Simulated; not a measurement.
# SiN2H (doublet): correlated methods under varied settings

What do other methods and options give for SiN2H (doublet) at this geometry, and how long do they take?

Method: the settings change from run to run; program: unnamed code, Gaussian basis.

22 further runs of the same task are left out: 12 that didn't finish, 10 set aside as unsound or not needed. Runs told in other sessions of the task aren't counted.

### Step 1. What is computed

The geometry is a PBE0/def2-TZVP stationary point (not a proven minimum) of the parent state, kept for this charge and spin.

4 atoms, charge 0, spin multiplicity 2.

Atoms are counted from 1 here; the program's logs count them from 0.

Bond lengths: N1–Si2 1.697 Å, Si2–N3 1.697 Å, Si2–H4 1.480 Å. Angles: N1–Si2–N3 124.0°, N1–Si2–H4 118.0°, N3–Si2–H4 118.0°.

### Step 2. CASCI(5,4)/6-31G

Input file in.yaml:

```yaml
crystal:
  periodic: [false, false, false]
  atoms:
    - {symbol: N, position_ang: [0.000000, -0.431982, 1.498918]}
    - {symbol: Si, position_ang: [0.000000, 0.364687, 0.000000]}
    - {symbol: N, position_ang: [0.000000, -0.431982, -1.498918]}
    - {symbol: H, position_ang: [0.000000, 1.844223, 0.000000]}
basis:
  gaussian: {orbitals: 6-31G}
magnetization: {spin_polarized: false, initial_magnetization: 1}
correlation: {active_space: {window: {electrons: 5, orbitals: 4}, fixed_orbitals: true, states: [{multiplicity: 2, weights: [1, 1, 1, 1]}]}}
```

Started as:

```console
dft run in.yaml --threads 1 --pin off --events-out ev --progress --plain --max-ram 2393MiB
```

The log of the run:

```text
Functional definition: HF
  name "HF"
  cite "Fock, Z. Phys. 61, 126 (1930) doi:10.1007/BF01340294"
  parent pbe
  exchange = exact_x
  correlation = 0
759 factors; integrals over basis functions are off by at most 3.6e-8 eV
mean field evaluation 1: about -10827.3228 eV, gradient 2.0e1 eV
mean field evaluation 2: about -10827.3993 eV, gradient 2.1e1 eV
mean field evaluation 4: about -10829.8927 eV, gradient 2.3e0 eV
mean field evaluation 8: about -10829.9802 eV, gradient 1.9e-1 eV
mean field evaluation 16: about -10829.9809 eV, gradient 6.6e-3 eV
mean field evaluation 32: about -10831.0210 eV, gradient 3.5e-4 eV
mean field evaluation 64: about -10829.4671 eV, gradient 3.1e0 eV
mean field evaluation 96: about -10829.7374 eV, gradient 6.2e-1 eV
mean field evaluation 128: about -10831.0147 eV, gradient 3.1e-1 eV
mean field evaluation 160: about -10831.0326 eV, gradient 2.6e-1 eV
mean field evaluation 192: about -10825.9018 eV, gradient 2.6e1 eV
mean field evaluation 224: about -10829.9809 eV, gradient 2.2e-2 eV
mean field -10831.04901559 eV, -398.0337097742 hartree, gradient 3.3e-6 eV, S^2 0.750000; 16 other end points of the search recorded, 0 dependent functions left out
reference -10831.04901559 eV, -398.0337097742 hartree; 15, 14 occupied and 18, 19 virtual orbitals, 759 factors
state -10831.42230637 eV, -398.0474279572 hartree
state -10829.95626743 eV, -397.9935520199 hartree
state -10829.51202319 eV, -397.9772263453 hartree
state -10828.90002273 eV, -397.9547357433 hartree
Total energy: -10829.94765493 eV, -397.9932355164 hartree
```

It took 1.8 s on 1 thread of AMD EPYC 7B13, shared host.

From the report: 24 determinants; active occupations (of the averaged states) 1.87, 1.31, 1.23, 0.59.

### Step 3. CISD/cc-pVDZ

Input file in.yaml:

```yaml
crystal:
  periodic: [false, false, false]
  atoms:
    - {symbol: N, position_ang: [0.000000, -0.431982, 1.498918]}
    - {symbol: Si, position_ang: [0.000000, 0.364687, 0.000000]}
    - {symbol: N, position_ang: [0.000000, -0.431982, -1.498918]}
    - {symbol: H, position_ang: [0.000000, 1.844223, 0.000000]}
basis:
  gaussian: {orbitals: cc-pVDZ, point_charges: [{charge: 1.00, position_ang: [3.397, 0.087, 0.819]}]}
magnetization: {spin_polarized: false, initial_magnetization: 1}
correlation: {active_space: {ras: {orbitals: [7, 1, 36], electrons: 15, max_holes: 2, max_particles: 2}, fixed_orbitals: true}}
accuracy: high
scf: {lower_state_search: off}
```

Same command.

The log of the run, shortened:

```text
Functional definition: HF
  name "HF"
  cite "Fock, Z. Phys. 61, 126 (1930) doi:10.1007/BF01340294"
  parent pbe
[...]
1103 factors; integrals over basis functions are off by at most 3.2e-9 eV
[...]
mean field -10834.52070152 eV, -398.1612918789 hartree, gradient 2.0e-8 eV, S^2 0.750000; 0 other end points of the search recorded, 0 dependent functions left out
reference -10834.52070152 eV, -398.1612918789 hartree; 15, 14 occupied and 36, 37 virtual orbitals, 1103 factors
state -10843.91489880 eV, -398.5065222613 hartree
Total energy: -10843.91489880 eV, -398.5065222613 hartree
Checks for a lower state left out: stability, starts, cluster_reference, orbital_swaps, neighbouring_geometries, increment
```

Run time: 15 s. Hardware: 1 thread of AMD EPYC 7B13, shared host.

From the report: 164,852 determinants.

### Step 4. MRCISD+Q(3,2)/STO-3G

Input file in.yaml:

```yaml
crystal:
  periodic: [false, false, false]
  atoms:
    - {symbol: N, position_ang: [0.000000, -0.431982, 1.498918]}
    - {symbol: Si, position_ang: [0.000000, 0.364687, 0.000000]}
    - {symbol: N, position_ang: [0.000000, -0.431982, -1.498918]}
    - {symbol: H, position_ang: [0.000000, 1.844223, 0.000000]}
basis:
  gaussian: {orbitals: STO-3G, point_charges: [{charge: 1.00, position_ang: [3.279, 0.302, 0.363]}]}
magnetization: {spin_polarized: false, initial_magnetization: 1}
correlation: {method: fic_mrcisd_q, electrons: outside_noble_gas, active_space: {window: {electrons: 3, orbitals: 2}}}
accuracy: high
```

Same command.

The log of the run:

```text
Functional definition: HF
  name "HF"
  cite "Fock, Z. Phys. 61, 126 (1930) doi:10.1007/BF01340294"
  parent pbe
  exchange = exact_x
  correlation = 0
361 factors; integrals over basis functions are off by at most 1.5e-8 eV
mean field evaluation 1: about -10694.4659 eV, gradient 3.8e1 eV
mean field evaluation 2: about -10694.4922 eV, gradient 3.8e1 eV
mean field evaluation 4: about -10699.8741 eV, gradient 1.6e1 eV
mean field evaluation 8: about -10702.8027 eV, gradient 2.0e0 eV
mean field evaluation 16: about -10704.1233 eV, gradient 4.2e0 eV
mean field evaluation 32: about -10704.4401 eV, gradient 1.8e0 eV
mean field evaluation 64: about -10704.4275 eV, gradient 1.2e-3 eV
mean field evaluation 96: about -10704.0755 eV, gradient 4.2e0 eV
mean field evaluation 128: about -10702.8664 eV, gradient 7.4e-1 eV
mean field evaluation 160: about -10702.9399 eV, gradient 4.2e-7 eV
mean field -10704.47494900 eV, -393.3821986220 hartree, gradient 2.5e-8 eV, S^2 0.750000; 12 other end points of the search recorded, 0 dependent functions left out
reference -10704.47494900 eV, -393.3821986220 hartree; 15, 14 occupied and 5, 6 virtual orbitals, 361 factors
state -10704.47494900 eV, -393.3821986220 hartree
contracted CI cycle   1: correlation 0.00000000 eV, 0.0000000000 hartree, residual 1.25e1 eV
contracted CI cycle   2: correlation -3.94976603 eV, -0.1451512245 hartree, residual 3.48e0 eV
contracted CI cycle   3: correlation -4.39763094 eV, -0.1616099563 hartree, residual 1.99e0 eV
contracted CI cycle   4: correlation -4.56944976 eV, -0.1679241814 hartree, residual 1.44e0 eV
contracted CI cycle   5: correlation -4.68129206 eV, -0.1720343100 hartree, residual 1.31e0 eV
contracted CI cycle   6: correlation -4.78471506 eV, -0.1758350351 hartree, residual 1.23e0 eV
contracted CI cycle   7: correlation -4.86235045 eV, -0.1786880833 hartree, residual 9.29e-1 eV
contracted CI cycle   8: correlation -4.89194894 eV, -0.1797758076 hartree, residual 4.55e-1 eV
contracted CI cycle   9: correlation -4.89946753 eV, -0.1800521107 hartree, residual 2.47e-1 eV
contracted CI cycle  10: correlation -4.90189383 eV, -0.1801412758 hartree, residual 1.60e-1 eV
contracted CI cycle  11: correlation -4.90310290 eV, -0.1801857082 hartree, residual 1.07e-1 eV
contracted CI cycle  12: correlation -4.90350018 eV, -0.1802003080 hartree, residual 5.95e-2 eV
contracted CI cycle  13: correlation -4.90362639 eV, -0.1802049461 hartree, residual 3.15e-2 eV
contracted CI cycle  14: correlation -4.90366666 eV, -0.1802064260 hartree, residual 1.95e-2 eV
contracted CI cycle  15: correlation -4.90368123 eV, -0.1802069614 hartree, residual 1.18e-2 eV
contracted CI cycle  16: correlation -4.90368670 eV, -0.1802071625 hartree, residual 7.47e-3 eV
contracted CI cycle  17: correlation -4.90368876 eV, -0.1802072379 hartree, residual 3.77e-3 eV
contracted CI cycle  18: correlation -4.90368922 eV, -0.1802072551 hartree, residual 1.88e-3 eV
contracted CI cycle  19: correlation -4.90368936 eV, -0.1802072601 hartree, residual 1.10e-3 eV
contracted CI cycle  20: correlation -4.90368940 eV, -0.1802072617 hartree, residual 6.26e-4 eV
contracted CI cycle  21: correlation -4.90368942 eV, -0.1802072622 hartree, residual 3.72e-4 eV
contracted CI cycle  22: correlation -4.90368942 eV, -0.1802072624 hartree, residual 2.38e-4 eV
contracted CI cycle  23: correlation -4.90368942 eV, -0.1802072625 hartree, residual 1.38e-4 eV
contracted CI cycle  24: correlation -4.90368943 eV, -0.1802072626 hartree, residual 8.88e-5 eV
contracted CI cycle  25: correlation -4.90368943 eV, -0.1802072626 hartree, residual 5.51e-5 eV
contracted CI cycle  26: correlation -4.90368943 eV, -0.1802072626 hartree, residual 3.21e-5 eV
contracted CI cycle  27: correlation -4.90368943 eV, -0.1802072626 hartree, residual 1.78e-5 eV
contracted CI cycle  28: correlation -4.90368943 eV, -0.1802072626 hartree, residual 1.01e-5 eV
contracted CI cycle  29: correlation -4.90368943 eV, -0.1802072626 hartree, residual 6.04e-6 eV
contracted CI cycle  30: correlation -4.90368943 eV, -0.1802072626 hartree, residual 3.68e-6 eV
contracted CI cycle  31: correlation -4.90368943 eV, -0.1802072626 hartree, residual 1.95e-6 eV
contracted CI cycle  32: correlation -4.90368943 eV, -0.1802072626 hartree, residual 1.06e-6 eV
contracted CI cycle  33: correlation -4.90368943 eV, -0.1802072626 hartree, residual 6.07e-7 eV
contracted CI cycle  34: correlation -4.90368943 eV, -0.1802072626 hartree, residual 3.72e-7 eV
contracted CI cycle  35: correlation -4.90368943 eV, -0.1802072626 hartree, residual 2.41e-7 eV
contracted CI cycle  36: correlation -4.90368943 eV, -0.1802072626 hartree, residual 1.52e-7 eV
state -10704.47494900 eV, -393.3821986220 hartree; corrected -10712.22397099 eV, -393.6669699277 hartree
state -10704.42754077 eV, -393.3804564018 hartree
contracted CI cycle   1: correlation 0.00000000 eV, 0.0000000000 hartree, residual 1.26e1 eV
contracted CI cycle   2: correlation -4.00806229 eV, -0.1472935724 hartree, residual 3.51e0 eV
contracted CI cycle   3: correlation -4.46042352 eV, -0.1639175408 hartree, residual 2.02e0 eV
contracted CI cycle   4: correlation -4.63818306 eV, -0.1704500837 hartree, residual 1.46e0 eV
contracted CI cycle   5: correlation -4.75356583 eV, -0.1746903221 hartree, residual 1.33e0 eV
contracted CI cycle   6: correlation -4.85943256 eV, -0.1785808526 hartree, residual 1.25e0 eV
contracted CI cycle   7: correlation -4.94272844 eV, -0.1816419200 hartree, residual 9.54e-1 eV
contracted CI cycle   8: correlation -4.97344602 eV, -0.1827707702 hartree, residual 4.62e-1 eV
contracted CI cycle   9: correlation -4.98101309 eV, -0.1830488549 hartree, residual 2.38e-1 eV
contracted CI cycle  10: correlation -4.98319575 eV, -0.1831290661 hartree, residual 1.47e-1 eV
contracted CI cycle  11: correlation -4.98418338 eV, -0.1831653606 hartree, residual 9.61e-2 eV
contracted CI cycle  12: correlation -4.98450054 eV, -0.1831770162 hartree, residual 5.40e-2 eV
contracted CI cycle  13: correlation -4.98460428 eV, -0.1831808285 hartree, residual 2.83e-2 eV
contracted CI cycle  14: correlation -4.98463624 eV, -0.1831820031 hartree, residual 1.78e-2 eV
contracted CI cycle  15: correlation -4.98464833 eV, -0.1831824473 hartree, residual 1.10e-2 eV
contracted CI cycle  16: correlation -4.98465330 eV, -0.1831826300 hartree, residual 7.13e-3 eV
contracted CI cycle  17: correlation -4.98465525 eV, -0.1831827019 hartree, residual 3.65e-3 eV
contracted CI cycle  18: correlation -4.98465571 eV, -0.1831827188 hartree, residual 1.92e-3 eV
contracted CI cycle  19: correlation -4.98465585 eV, -0.1831827239 hartree, residual 1.17e-3 eV
contracted CI cycle  20: correlation -4.98465590 eV, -0.1831827257 hartree, residual 6.67e-4 eV
contracted CI cycle  21: correlation -4.98465592 eV, -0.1831827263 hartree, residual 3.92e-4 eV
contracted CI cycle  22: correlation -4.98465592 eV, -0.1831827265 hartree, residual 2.44e-4 eV
contracted CI cycle  23: correlation -4.98465593 eV, -0.1831827266 hartree, residual 1.33e-4 eV
contracted CI cycle  24: correlation -4.98465593 eV, -0.1831827266 hartree, residual 8.03e-5 eV
contracted CI cycle  25: correlation -4.98465593 eV, -0.1831827266 hartree, residual 4.95e-5 eV
contracted CI cycle  26: correlation -4.98465593 eV, -0.1831827266 hartree, residual 3.00e-5 eV
contracted CI cycle  27: correlation -4.98465593 eV, -0.1831827266 hartree, residual 1.79e-5 eV
contracted CI cycle  28: correlation -4.98465593 eV, -0.1831827266 hartree, residual 1.05e-5 eV
contracted CI cycle  29: correlation -4.98465593 eV, -0.1831827266 hartree, residual 6.17e-6 eV
contracted CI cycle  30: correlation -4.98465593 eV, -0.1831827266 hartree, residual 3.76e-6 eV
contracted CI cycle  31: correlation -4.98465593 eV, -0.1831827266 hartree, residual 2.00e-6 eV
contracted CI cycle  32: correlation -4.98465593 eV, -0.1831827266 hartree, residual 1.08e-6 eV
contracted CI cycle  33: correlation -4.98465593 eV, -0.1831827266 hartree, residual 5.95e-7 eV
contracted CI cycle  34: correlation -4.98465593 eV, -0.1831827266 hartree, residual 3.41e-7 eV
contracted CI cycle  35: correlation -4.98465593 eV, -0.1831827266 hartree, residual 2.19e-7 eV
contracted CI cycle  36: correlation -4.98465593 eV, -0.1831827266 hartree, residual 1.44e-7 eV
contracted CI cycle  37: correlation -4.98465593 eV, -0.1831827266 hartree, residual 8.65e-8 eV
state -10704.42754077 eV, -393.3804564018 hartree; corrected -10712.39802562 eV, -393.6733663173 hartree
state -10704.42754077 eV, -393.3804564018 hartree; corrected -10712.39802562 eV, -393.6733663173 hartree
WARN: 1 active orbitals are nearly empty or full. The corrections depend on them more than the energy does, and are more stable in an active space without them
WARN: the results are in doubt because another end's mean lies 0.047 eV lower, and its corrected mean 0.174 eV higher
Total energy: -10712.39802562 eV, -393.6733663173 hartree
In doubt: another end's mean lies 0.047 eV lower, and its corrected mean 0.174 eV higher
```

It took 1.4 s on 1 thread of AMD EPYC 7B13, shared host.

From the report: 2 determinants; active occupations 2.00, 1.00. Mind the lines of doubt at the end of the log.

### Step 5. All runs side by side

 † marks a result that the program doubts.

```
                                         level         correlated  functions  energy (eV)   time
     CASCI(5,4)/6-31G (mean of several states)                            33  -10829.9477  1.8 s
          CISD/cc-pVDZ (beside a point charge)            valence         51  -10843.9149   15 s
MRCISD+Q(3,2)/STO-3G (beside a point charge) †  outside noble gas         20  -10712.3980  1.4 s
```

### Step 6. Results

| quantity | value |
| --- | --- |
| runs | 3 |
| quickest | MRCISD+Q(3,2)/STO-3G (beside a point charge) †, 1.4 s |
| slowest | CISD/cc-pVDZ (beside a point charge), 15 s |

What this shows: Total energies in different bases, with other cores or another treatment of relativity can't be set against each other. CISD/cc-pVDZ (beside a point charge) took 10 times as long as MRCISD+Q(3,2)/STO-3G (beside a point charge) †; the jobs differ in more than the method.
